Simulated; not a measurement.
With plane-wave PAW PBE, KI in the rock salt structure (Fm-3m) relaxes to a = 7.182 Å. K has 6 nearest neighbours from 3.59 Å (octahedral); I has 6 nearest neighbours from 3.59 Å (octahedral). Its formation energy from the elements is -1.50 eV/atom, with no fitted shifts.

The Kohn–Sham gap is 3.86 eV (direct). The valence maximum lies at Γ and the conduction minimum at Γ. The screened hybrid HSE06 puts the gap at 4.84 eV. Gap from PBE with spin–orbit coupling: 3.54 eV. The electron mass is 0.34 mₑ (isotropic).

The bulk modulus is 10.6 GPa. The relaxed-ion elastic constants in GPa are C11 = 24.1, C12 = 3.8, C44 = 3.8. The elastic constants imply a Debye temperature near 127 K. Perturbation theory gives ε∞ = 2.80. Letting the ions move raises it to ε0 = 5.88. Born charges are K +1.16, I -1.16 e. The phonon dispersion is stable (no imaginary branch). Without the LO–TO term the highest mode at Γ lies at 88 cm^-1. Bader charges are K +0.82, I -0.82 e.

Measured, for comparison: gap (eV) 6.10 [temperature not stated; as given in arXiv:cond-mat/9809176] against 3.86 (3.54 with spin–orbit coupling); HSE06 4.84; B₀ (GPa) 12.7 [0 K or low temperature; 4 K; as given in Klaus Doll, Hermann Stoll, Physical review. B, Condensed matter (1998), arXiv:cond-mat/9801031] against 10.6; ε∞ 2.65 [room temperature; 297 K; as given in H. H. Li, Journal of Physical and Chemical Reference Data (1976), doi:10.1063/1.555536] against 2.80. The calculation is for a static lattice.

The PBE relaxation kept the symmetry of its start. The references are the lowest solids computed at this level, not always the standard phases. Spin–orbit coupling is left out wherever it is not named.

Potentials: the later of the program's two PAW sets.
